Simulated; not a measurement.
# Hydrogen peroxide (H₂O₂): ionisation energy by level of theory

Aim: the vertical ionisation energy of hydrogen peroxide (H₂O₂), as cation minus neutral at the neutral's geometry, on several levels, and how well −ε(HOMO) stands in for it.

Program: an electronic-structure code, Gaussian basis. Level of theory: unrestricted cation, the program's frozen cores in correlated methods. These are calculated values, not measurements.

Levels to be run: UKS PBE-D4/def2-TZVPP; UKS r2SCAN-D4/def2-TZVPP; UKS PBE0-D4/def2-TZVPP; UKS B3LYP-D4/def2-TZVPP; UKS wB97X-V/def2-TZVPP; UKS wB97M-V/def2-TZVPP; UKS B2PLYP/def2-TZVPP; UHF-CCSD(T)/def2-TZVPP; UHF-CCSD(T)/def2-QZVPP; extrapolation to the limit; then −ε(HOMO) from the neutral's earlier runs with LDA (SPW92), PBE-D4, revPBE-D4, BLYP-D4, r2SCAN-D4, B97M-V, PBE0-D4, B3LYP-D4, r2SCANh-D4, r2SCAN0-D4, HSE06-D4, BHLYP-D4, CAM-B3LYP-D4, LC-ωPBE, ωB97X-V, ωB97M-V.

**1. The geometry**

All runs share one geometry, relaxed beforehand with PBE0-D4 in a triple-zeta def2 set.

SMILES `OO`, 4 atoms, charge 0, spin multiplicity 1.

Atoms are counted from 1 here; the program's logs count them from 0.

Bond lengths: O1–O2 1.426 Å, O1–H3 0.965 Å, O2–H4 0.965 Å. Angles: O2–O1–H3 101.1°, O1–O2–H4 101.1°.

**2. Cation, UKS PBE-D4/def2-TZVPP**

in.yaml reads:

```yaml
crystal:
  periodic: [false, false, false]
  atoms:
    - {symbol: O, position_ang: [-0.486807, -0.581139, 0.030594]}
    - {symbol: O, position_ang: [0.048310, 0.728361, 0.206874]}
    - {symbol: H, position_ang: [0.186354, -1.117019, 0.467398]}
    - {symbol: H, position_ang: [0.252142, 0.969797, -0.704867]}
basis:
  gaussian: {orbitals: def2-TZVPP}
total_charge: 1
magnetization: {spin_polarized: true, initial_magnetization: 1}
hamiltonian: {xc: pbe, dispersion: d4}
```

Further steps of the session: Cation, UKS r2SCAN-D4/def2-TZVPP; Cation, UKS PBE0-D4/def2-TZVPP; Cation, UKS B3LYP-D4/def2-TZVPP; Cation, UKS wB97X-V/def2-TZVPP; Cation, UKS wB97M-V/def2-TZVPP; Cation, UKS B2PLYP (frozen core)/def2-TZVPP; Cation, UHF-CCSD(T)/def2-TZVPP; Cation, UHF-CCSD(T)/def2-QZVPP.

**Question.** What will the summary of the whole plan be? Wanted: ionisation energy, CCSD(T)/def2-TZVPP; nearest functional by difference; nearest −ε(HOMO); −ε(HOMO) of PBE; T1 of the cation.

As calculated:

| quantity | value |
| --- | --- |
| ionisation energy, CCSD(T)/def2-TZVPP | 11.50 eV |
| nearest functional by difference | ωB97X-V (+0.01 eV) |
| nearest −ε(HOMO) | LC-ωPBE (-0.40 eV) |
| −ε(HOMO) of PBE | 6.20 eV |
| T1 of the cation | 0.107 |

What this shows: Energy differences with functionals land within 0.37 eV of the reference. The PBE orbital energy is 5.3 eV too small: a semilocal HOMO is no ionisation energy. Among orbital estimates LC-ωPBE comes nearest. Hartree-Fock falls 0.92 eV short, as the neutral has more correlation energy than the cation. The cation's T1 (from the report) is 0.107, above the customary mark of 0.045 for open shells, so the coupled-cluster value is less safe.

**Sources of the measured values.**

Hydrogen peroxide is a twisted chain in which a single O–O bond joins two hydroxyl groups turned out of a common plane. In the gas the O–O bond is 1.4518 ± 0.0006 Å long and the O–H bond 0.962 ± 0.001 Å, with an H–O–O angle of 100.0 ± 0.1° and a dihedral angle of 113.7 ± 0.2° [2]. These are equilibrium parameters, fitted to the rotational constants of HOOH, HOOD and DOOD after coupled-cluster corrections for vibration [2]. They can be compared directly with a computed minimum, though they are not wholly independent of theory.

The measured rotational constants describe the vibrating molecule. For the ground state of HOOH, A, B and C are 301730.35, 26168.41 and 25158.11 MHz, and for DOOD 165084.51, 23328.73 and 22018.50 MHz, all quoted from earlier work [2]. Vibrational averaging places them below the constants of the static equilibrium structure, so a calculation at the minimum should give larger ones.

The two hydroxyl groups can also tunnel through the trans barrier between mirror-image forms, which splits the ground state. In HOOD, studied by submillimetre and far-infrared spectroscopy in a flowing gas of mixed isotopologues at room temperature, the splitting is 173461.54 ± 0.02 MHz [2], or roughly 6 cm⁻¹. The fit includes interaction between the two sublevels and gives each its own constants: A, B and C are 212836.71, 24848.38 and 23397.99 MHz in the lower, and 212665.34, 24812.97 and 23447.92 MHz in the upper, with fit uncertainties below 0.1 MHz [2]. A static calculation has no such splitting; it appears only when the torsional motion is solved on the potential. It also depends strongly on isotope, and in HOOH is roughly twice as large.

The infrared bands belong to H₂O₂ in ices and are doubtful as frequencies of the free molecule. After electron-irradiated water ice had been warmed to 170 K and most of the water had sublimed, the residue showed the asymmetric bend at 1389 cm⁻¹, the symmetric bend at 1454 cm⁻¹ and their combination at 2848 cm⁻¹ [3]. In the crystalline water ice at 12 K the combination band lay at 2851 ± 2 cm⁻¹ and was about 45 cm⁻¹ wide [3]. Hydrogen bonding stiffens the bends, the asymmetric one most, and so puts them well above their gas-phase positions. H₂¹⁸O₂, formed at 10 K in an ice grown from acetylene, ¹⁸O₂ and hydrogen atoms, absorbed at 832 and 1384 cm⁻¹ in reflection–absorption spectra [1]; the lower band is probably the O–O stretch.

Sources

[1] "Formation of complex molecules in translucent clouds: Acetaldehyde, vinyl alcohol, ketene, and ethanol via nonenergetic processing of C2H2 ice" (2020, arXiv:2002.06971)
[2] "Accidental Interaction in the Torsional Spectrum of Singly Deuterated Hydrogen Peroxide HOOD" (2021, arXiv:2105.09186)
[3] "Formation of Hydrogen, Oxygen, and Hydrogen Peroxide in Electron Irradiated Crystalline Water Ice" (2005, arXiv:astro-ph/0511548)

Timing: 27 of the runs behind this (inputs of 4 atoms) needed 0.3 to 85 s of wall time each (median 1 s), on 2 threads (processor not recorded). For example: BLYP-D4/def2-TZVPP single point, 0.45 s; CAM-B3LYP-D4/def2-TZVPP single point, 0.55 s; r2SCAN0-D4/def2-TZVPP single point, 1 s; wB97X-V/def2-TZVPP single point, 1.2 s; wB97M-V/def2-TZVPP, 6.5 s; CCSD(T)/def2-QZVPP, 85 s. Each time covers all that its run computed. The program was a development build.
